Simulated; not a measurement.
## How hard is it to compress?

Bulk modulus and its pressure derivative give the pressure that a small compression needs; a soft, simple solid makes a sensitive pressure gauge, a stiff one a good anvil or seat.

The reference row is MgO. Hydrostatic compression by 3 % of the volume (V₀/V = 1.0309), no change of phase.

**Data**

Levels of theory: B₀, B₀′: r²SCAN, Birch–Murnaghan fit of energy against volume; volume per atom: r²SCAN, relaxed cell.

The figures follow from the printed values by these rules: linear estimate = B₀ × compression; P = (B₀/B₀′)[(V₀/V)^B₀′ − 1]; modulus under load = B₀ + B₀′P; relative pressure = P/P_ref.

```tsv
crystal	B₀ (GPa)	B₀′	V (Å³/atom)	measured B₀ (GPa)	linear estimate (GPa)	Murnaghan pressure (GPa)	modulus there (GPa)	pressure (relative)
MgSe (rock salt)	66.2	4.1	20.48	–	2.0	2.146	75.0	0.40
Ni5Ge3 (C2/c, mS32)	177	4.8	12.11	–	5.3	5.800	205	1.07
Pt3Ge2 (Cmcm, oS20)	179	5.4	16.19	–	5.4	5.921	211	1.09
NaCl (rock salt)	27.5	4.7	22.04	27.6	0.83	0.8997	31.7	0.166
SrTe (rock salt)	34.9	4.2	37.69	39.5	1.0	1.133	39.7	0.21
Nb2Si (P6₃/mmc, hP6)	190	4.1	16.21	–	5.7	6.158	215	1.14
MgO (rock salt), reference	167	4.1	9.29	170	5.0	5.413	189	1.00
```

Started from generated or typed cells, with no claim that the phase is known: Nb2Si (P6₃/mmc, hP6). Runs started from generated or typed cells of the structure named: MgSe; NaCl; MgO. No claim is made that these are known or stable phases: Ni5Ge3 (C2/c, mS32); Pt3Ge2 (Cmcm, oS20). Run without spin polarisation: Ni5Ge3 (C2/c, mS32). Spin–orbit coupling is left out unless named.

**Worked example**

Worked for Ni5Ge3 (C2/c, mS32):

1. linear estimate: 177 × 3/100 = 5.3 GPa
2. P = (177/4.8) × (1.0309^4.8 − 1) = 5.800 GPa
3. modulus there: 177 + 4.8 × 5.800 = 205 GPa
4. relative pressure: 5.800/5.413 = 1.07

**Result**

Ranking by relative pressure, highest first: Nb2Si (P6₃/mmc, hP6) (1.14 ± 0.069) ≈ Pt3Ge2 (Cmcm, oS20) (1.09 ± 0.066) ≈ Ni5Ge3 (C2/c, mS32) (1.07 ± 0.065) ≈ MgO (1.00 ± 0.060), MgSe (0.40 ± 0.024), SrTe (0.21 ± 0.013), NaCl (0.166 ± 0.010). The ± follows from allowances picked for this note (B₀ 6 %, the scatter of the misses shown about their mean, B₀′ 0.4), carried to first order and added in quadrature, each row's own inputs moving alone; ≈ joins neighbours closer than their two ± added in quadrature.

The usual expectation is that B₀ falls with volume per atom (a modulus is an energy per volume, so compact lattices are stiff). These rows show that weakly (rank correlation −0.61 over 7 rows).

B₀, computed minus measured: NaCl 0 %, SrTe −12 %, MgO −2 %. With the measured B₀ in place of the computed one, relative pressure becomes MgO 1.00, SrTe 0.23, NaCl 0.164, the same order as before. The measured values are not all on one basis (see the sources).

**Caveats**

B₀′ is the least certain number of such a fit, often by half a unit. Where several phases of a formula are at hand, those over 0.1 eV/atom above the lowest were not drawn (by r²SCAN where it compared them, else by the largest value; a layered or molecular lowest phase counts only with a dispersion term); other phases could lie lower still. The rows are a sample and no shortlist: familiar crystals first, some related and some not, whatever their agreement with measurement; tables with many equal figures were not kept. Limits of the draw: no layered crystals, B₀′ of 2 to 8; no unfamiliar magnets, and cubic perovskites only if shown or known to be stable. As a rule kept out of such tables: 4f compounds, open-shell compounds run without a Hubbard term, cells found unstable in the tests at hand, cells close to a higher symmetry, and runs set to a pressure or over 12 % in volume from the crystal's fullest run. A dash marks a value that is not given here.

A measured value of the kinds listed is shown where the reference table holds a checked lead value of that kind for the structure, not marked there as doubtful, approximate or recalled, whatever its agreement with ours; values from the Materials Project, the COD, web pages and sources after 2024 are not used, and direct gaps only where our runs find the gap direct. Measured values: NaCl B₀ (static lattice; 0 K value with the zero-point phonon effect removed), MgO B₀ (static lattice; 0 K value with the zero-point phonon effect removed), as given in Mejia-Rodriguez et al. 2018, arXiv:1807.09216. SrTe B₀ (temperature not stated), as given in Roshan et al. 2021, arXiv:2110.13857. Differences from them hold thermal and zero-point effects unless the basis says static lattice.
